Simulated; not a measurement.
We consider rock-salt RbCl, described by r²SCAN (PAW).

Run with plane-wave cutoff 560 eV, 10×10×10 k mesh, Fermi–Dirac smearing 0.01 eV, scalar-relativistic PAW data made under PBE.

Computed at the level's own relaxed cell.

Question: Predict the bulk modulus, lattice constant a and volume per atom.

Answer: 
* **bulk modulus**: 16.7 GPa
* **lattice constant a**: 6.615 Å
* **volume per atom**: 36.17 Å³/atom

Measured, for comparison: bulk modulus 18.7 GPa (4 K, zero-point motion not removed; as tabulated in Doll and Stoll (1998), arXiv:cond-mat/9801031); lattice constant a 6.532 Å, equilibrium volume per atom 34.84 Å³/atom (low temperature, zero-point motion not removed; as tabulated in Doll and Stoll (1998), arXiv:cond-mat/9801031). Computed (rounded) less measured: bulk modulus -11 %, lattice constant a +1.3 %, equilibrium volume per atom +3.8 %.

Computed values are for the static lattice.

The result took about 50 core-seconds (a rough figure).
